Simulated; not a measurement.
CoSi2 (fluorite or antifluorite type): measured values beside static-lattice DFT from the program (plane waves, PAW), each functional on its own relaxed cell.

Basis and source of the measured values:
- a, V: room temperature; as given in Ganesh Hegde, R. Chris Bowen, Applied Physics Letters (2014), arXiv:1405.1317
- ΔH_f: room temperature; 298 K; as given in Amanda Wang, Ryan Kingsbury, Matthew McDermott et al., Scientific Reports (2021), doi:10.1038/s41598-021-94550-5

```json
[
 {"quantity": "a (Å)", "measured": "5.365", "PBEsol": "[?]", "r²SCAN": "5.315"},
 {"quantity": "V (Å³/atom)", "measured": "12.87", "PBEsol": "[?]", "r²SCAN": "12.51"},
 {"quantity": "ΔH_f (eV/atom)", "measured": "-0.36", "PBEsol": "[?]", "r²SCAN": "-0.40"}
]
```

Fill in the missing entries.


- a (Å), PBEsol: 5.312
- V (Å³/atom), PBEsol: 12.49
- ΔH_f (eV/atom), PBEsol: -0.58

Where the basis is not the static lattice, differences also hold thermal and zero-point effects, which the calculations leave out.

Began spin-polarised and lost the moments: CoSi2, fluorite or antifluorite type with PBEsol; CoSi2, fluorite or antifluorite type with r²SCAN. All cells were relaxed under the symmetry of their starts (and spin orders); stability against distortions was not tested throughout.

Potentials: the later of the program's two PAW sets.

The program is a plane-wave DFT code.

Formation energies count from the lowest solids of the elements computed at the same level, not from gases.
